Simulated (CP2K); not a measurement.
# CHFO (formyl fluoride): PBE/def2-TZVPP

What is the vertical singlet–triplet gap of CHFO (formyl fluoride) at PBE/def2-TZVPP? 

The calculation is run with CP2K 2026.2.

**Measured values to compare with.**

NIST CCCBDB quotes, for the gas: dipole moment 2.02 D.

The results are compared with them further down.

## 1. Starting point

CHFO: 4 atoms, total charge 0, spin state singlet. As SMILES, `O=CF`. The coordinates come from a PBE0-D4/def2-TZVP relaxation.

Bond lengths: O1–C2 1.174 Å, C2–F3 1.336 Å, C2–H4 1.097 Å. Angles: O1–C2–F3 122.9°, O1–C2–H4 127.8°, F3–C2–H4 109.3°.

## 2. A single-point energy at PBE/def2-TZVPP

Input file molecule.xyz:

```xyz
4

O     -0.889340     0.201180     0.827740
C     -0.046400     0.067520     0.021620
F      0.585200    -1.091810    -0.181820
H      0.350540     0.823120    -0.667550
```

Input file molecule.inp:

```
&GLOBAL
 PROJECT molecule
 RUN_TYPE ENERGY
 PRINT_LEVEL MEDIUM
&END GLOBAL

&FORCE_EVAL
 METHOD Quickstep
 &DFT
  BASIS_SET_FILE_NAME ./def2_tzvpp.basis
  POTENTIAL_FILE_NAME POTENTIAL
  &QS
   METHOD GAPW
   EPS_DEFAULT 1.0E-10
  &END QS
  &MGRID
   CUTOFF 280
   REL_CUTOFF 50
   NGRIDS 4
  &END MGRID
  &POISSON
   PERIODIC NONE
   POISSON_SOLVER MULTIPOLE
  &END POISSON
  &SCF
   SCF_GUESS ATOMIC
   EPS_SCF 1.0E-07
   MAX_SCF 150
   ADDED_MOS 3
   &DIAGONALIZATION
    ALGORITHM STANDARD
   &END DIAGONALIZATION
   &MIXING
    METHOD DIRECT_P_MIXING
    ALPHA 0.4
   &END MIXING
  &END SCF
  &XC
   &XC_FUNCTIONAL
    &GGA_X_PBE
    &END GGA_X_PBE
    &GGA_C_PBE
    &END GGA_C_PBE
   &END XC_FUNCTIONAL
  &END XC
  &PRINT
   &MOMENTS
    PERIODIC F
    REFERENCE COM
    MAX_MOMENT 1
   &END MOMENTS
   &MO ON
    ENERGIES T
    OCCUPATION_NUMBERS T
    NDIGITS 6
    &EACH
     QS_SCF 0
    &END EACH
    ADD_LAST NUMERIC
   &END MO
   &LOWDIN ON
   &END LOWDIN
   &HIRSHFELD OFF
   &END HIRSHFELD
  &END PRINT
 &END DFT
 &SUBSYS
  &CELL
   ABC 8.5 8.9 8.5
   PERIODIC NONE
  &END CELL
  &TOPOLOGY
   COORD_FILE_NAME molecule.xyz
   COORD_FILE_FORMAT XYZ
   &CENTER_COORDINATES
   &END CENTER_COORDINATES
  &END TOPOLOGY
  &KIND O
   BASIS_SET def2-TZVPP
   POTENTIAL ALL
   LEBEDEV_GRID 194
   RADIAL_GRID 100
  &END KIND
  &KIND C
   BASIS_SET def2-TZVPP
   POTENTIAL ALL
   LEBEDEV_GRID 194
   RADIAL_GRID 100
  &END KIND
  &KIND F
   BASIS_SET def2-TZVPP
   POTENTIAL ALL
   LEBEDEV_GRID 194
   RADIAL_GRID 100
  &END KIND
  &KIND H
   BASIS_SET def2-TZVPP
   POTENTIAL ALL
   LEBEDEV_GRID 194
   RADIAL_GRID 100
  &END KIND
 &END SUBSYS
&END FORCE_EVAL
```

Command:

```bash
$ OMP_NUM_THREADS=1 cp2k.psmp -i molecule.inp > molecule.out 2>&1
```

Log:

```text
CP2K| version string:                                       CP2K version 2026.2
[...]
 GLOBAL| Method name                                                        CP2K
[...]
 GLOBAL| Run type                                                         ENERGY
[...]
 DFT| Spin restricted Kohn-Sham (RKS) calculation                            RKS
 DFT| Multiplicity                                                             1
[...]
 DFT| Charge                                                                   0
[...]
 FUNCTIONAL| GGA_X_PBE:
[...]
 FUNCTIONAL| GGA_C_PBE:
[...]
 QS| Method:                                                                GAPW
[...]
 QS| Density cutoff [a.u.]:                                                140.0
[...]
 QS| Relative density cutoff [a.u.]:                                        25.0
[...]
                             - Atoms:                                          4
[...]
                             - Spherical basis functions:                    107
[...]
 Number of electrons:                                                         24
[...]
     1 P_Mix/Diag. 0.40E+00    0.6     0.32091975      -214.0743041256 -2.14E+02
[...]
    22 DIIS/Diag.  0.28E-06    0.6     0.00000005      -213.6493292714 -2.13E-12
  *** SCF run converged in    22 steps ***
[...]
  Overlap energy of the core charge distribution:               0.00000539737155
  Self energy of the core charge distribution:               -207.99673049058734
  Core Hamiltonian energy:                                    -17.87084557923288
  Hartree energy:                                              51.66076405867560
  Exchange-correlation energy:                                 -8.90026981689304
[...]
                     Mulliken Population Analysis
 #  Atom  Element  Kind  Atomic population                           Net charge
       1     O        1          8.165721                             -0.165721
       2     C        2          5.796242                              0.203758
       3     F        3          9.119907                             -0.119907
       4     H        4          0.918129                              0.081871
 # Total charge                             24.000000                 -0.000000
[...]
  Dipole moment [Debye]
    X=  0.1026777E+01 Y=  0.9061025E+00 Z= -0.1386743E+01  Total=      1.9489350
 ENERGY| Total FORCE_EVAL ( QS ) energy [hartree]           -213.649329271363598
[...]
```

Run time: 14 s. Hardware: 1 thread of Arm Neoverse V2, shared host; peak memory 0.42 GiB.

## 3. The triplet at the same level

Input file molecule.inp:

```
&GLOBAL
 PROJECT_NAME molecule
 RUN_TYPE ENERGY
 PRINT_LEVEL MEDIUM
&END

&FORCE_EVAL
 METHOD QUICKSTEP
 &DFT
  BASIS_SET_FILE_NAME ./def2_tzvpp.basis
  POTENTIAL_FILE_NAME POTENTIAL
  MULTIPLICITY 3
  UKS T
  &QS
   METHOD GAPW
   EPS_DEFAULT 1.0E-10
  &END
  &MGRID
   CUTOFF 280
   REL_CUTOFF 50
   NGRIDS 4
  &END
  &POISSON
   PERIODIC NONE
   POISSON_SOLVER MULTIPOLE
  &END
  &SCF
   SCF_GUESS ATOMIC
   EPS_SCF 1.0E-06
   MAX_SCF 30
   &OT
    MINIMIZER DIIS
    PRECONDITIONER FULL_ALL
   &END
   &OUTER_SCF
    EPS_SCF 1.0E-06
    MAX_SCF 8
   &END
  &END
  &XC
   &XC_FUNCTIONAL
    &GGA_X_PBE
    &END
    &GGA_C_PBE
    &END
   &END
  &END
  &PRINT
   &MOMENTS
    PERIODIC F
    REFERENCE COM
    MAX_MOMENT 1
   &END
   &MO_CUBES
    NLUMO 3
    NHOMO -1
    WRITE_CUBE F
   &END
   &LOWDIN ON
   &END
   &HIRSHFELD OFF
   &END
   &MO_MOLDEN ON
    NDIGITS 8
    NLUMO 3
   &END
  &END
 &END
 &SUBSYS
  &CELL
   ABC 8.5 8.9 8.5
   PERIODIC NONE
  &END
  &COORD
   O     -0.889340     0.201180     0.827740
   C     -0.046400     0.067520     0.021620
   F      0.585200    -1.091810    -0.181820
   H      0.350540     0.823120    -0.667550
  &END
  &TOPOLOGY
   &CENTER_COORDINATES
   &END
  &END
  &KIND O
   BASIS_SET def2-TZVPP
   POTENTIAL ALL
   LEBEDEV_GRID 194
   RADIAL_GRID 100
  &END
  &KIND C
   BASIS_SET def2-TZVPP
   POTENTIAL ALL
   LEBEDEV_GRID 194
   RADIAL_GRID 100
  &END
  &KIND F
   BASIS_SET def2-TZVPP
   POTENTIAL ALL
   LEBEDEV_GRID 194
   RADIAL_GRID 100
  &END
  &KIND H
   BASIS_SET def2-TZVPP
   POTENTIAL ALL
   LEBEDEV_GRID 194
   RADIAL_GRID 100
  &END
 &END
&END
```

Command:

```bash
$ OMP_NUM_THREADS=1 cp2k.psmp molecule.inp > molecule.out
```

Log, shortened:

```text
CP2K| version string:                                       CP2K version 2026.2
[...]
 GLOBAL| Method name                                                        CP2K
[...]
 GLOBAL| Run type                                                         ENERGY
[...]
 DFT| Spin unrestricted (spin-polarized) Kohn-Sham calculation               UKS
 DFT| Multiplicity                                                             3
[...]
 DFT| Charge                                                                   0
[...]
 FUNCTIONAL| GGA_X_PBE:
[...]
 FUNCTIONAL| GGA_C_PBE:
[...]
 QS| Method:                                                                GAPW
[...]
 QS| Density cutoff [a.u.]:                                                140.0
[...]
 QS| Relative density cutoff [a.u.]:                                        25.0
[...]
                             - Atoms:                                          4
[...]
                             - Spherical basis functions:                    107
[...]
 Number of electrons:                                                         13
[...]
     1 OT DIIS     0.15E+00    1.1     0.08791355      -208.9734666514 -2.09E+02
[...]
    11 OT DIIS     0.15E+00    1.2     0.00000052      -213.4483864949 -1.30E-09
  *** SCF run converged in    11 steps ***
[...]
  Overlap energy of the core charge distribution:               0.00000539737155
  Self energy of the core charge distribution:               -207.99673049058734
  Core Hamiltonian energy:                                    -17.60549522171062
  Hartree energy:                                              51.57155826156092
  Exchange-correlation energy:                                 -8.90450048121289
[...]
 WARNING : did not converge in ot_eigensolver
 number of iterations          299  exceeded maximum
 current gradient / target gradient   1.8599696084198719E-003  /    1.0000000000000001E-005
[...]
 WARNING : did not converge in ot_eigensolver
 number of iterations          299  exceeded maximum
 current gradient / target gradient   9.2345277451183483E-004  /    1.0000000000000001E-005
[...]
  Dipole moment [Debye]
    X=  0.2675186E+00 Y=  0.9260314E+00 Z= -0.6224547E+00  Total=      1.1474102
[...]
 HOMO - LUMO gap [eV] :    1.592156
 ENERGY| Total FORCE_EVAL ( QS ) energy [hartree]           -213.448386494865559
[...]
```

It took 53 s on 1 thread of Arm Neoverse V2, shared host; peak memory 0.51 GiB.

## 4. What came out

Level: PBE/def2-TZVPP.

| quantity | value |
| --- | --- |
| singlet: total energy | -213.64933 Eh |
| singlet: dipole moment | 1.95 D |
| singlet: HOMO energy | -7.77 eV |
| singlet: LUMO energy | -2.08 eV |
| singlet: HOMO–LUMO gap | 5.69 eV |
| triplet: total energy | -213.44839 Eh |
| triplet: dipole moment | 1.15 D |
| triplet: HOMO energy (highest over α and β) | -2.51 eV |
| triplet: ⟨S²⟩ | 2.004 |
| vertical energy of the triplet above the singlet | 5.468 eV |

In words: At this shape the triplet lies 5.47 eV (528 kJ/mol) above the singlet. At PBE/def2-TZVPP: Experiment gives 2.02 D for the dipole moment (NIST CCCBDB), so the computed value is 0.07 D (4 %) too low.
